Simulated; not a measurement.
Data sheet: InAs (DFT)

InAs:
```
CELL_PARAMETERS angstrom
      0.00000     3.09319     3.09319
      3.09319     0.00000     3.09319
      3.09319     3.09319     0.00000
ATOMIC_POSITIONS crystal
  In 0.00000 0.00000 0.00000
  As 0.75000 0.75000 0.75000
```

Space group F-43m (No. 216), zinc blende; conventional cell a = b = c = 6.1864 Å, α = β = γ = 90.00°.

Method: PBE in a plane-wave PAW code. The cell and atoms are relaxed at this level. Other levels are named where they apply.

Cell and energy:

- Volume per atom = 29.60 Å³
- Density = 5.32 g/cm³
- Formation energy from the elements (no fitted shifts) = -0.24 eV/atom

Electronic structure:

- Electronic character: no gap, with almost no states at the Fermi level (zero-gap or semimetallic)
- Density of states at the Fermi level: 0.00 states/eV per atom (mean over ±0.08 eV)
- Gap with spin–orbit coupling: none (metallic)

Mechanics:

- Bulk modulus (Birch–Murnaghan fit): 48.4 GPa
- Pressure derivative B′: 4.8

Measured values beside these (the calculation is for a static lattice, so differences also hold thermal and zero-point effects unless the basis says static lattice):

```tsv
quantity	measured	PBE	basis and source
gap (eV)	0.44	0.00 (0.00 with spin–orbit coupling)	E0, Γ; static lattice; as given in arXiv:2302.06325
a (Å)	6.047	6.186	static lattice; 0 K; static lattice: zero-point anharmonic expansion removed; as given in Daniel Mejia-Rodriguez, S. B. Trickey, Physical review. B. (2018), arXiv:1807.09216
B₀ (GPa)	58.6	48.4	static lattice; 0 K; 0 K value with the zero-point phonon effect removed; as given in Daniel Mejia-Rodriguez, S. B. Trickey, Physical review. B. (2018), arXiv:1807.09216
ΔH_f (eV/atom)	-0.31	-0.24	room temperature; 298 K; as given in Yubo Zhang, Daniil A. Kitchaev, Julia Yang et al., npj Computational Materials (2018), doi:10.1038/s41524-018-0065-z
```

The PBE relaxation kept the symmetry of its start. The references are the lowest solids computed at this level, not always the standard phases. Spin–orbit coupling is left out wherever it is not named.

Potentials: the earlier of the program's two PAW sets.
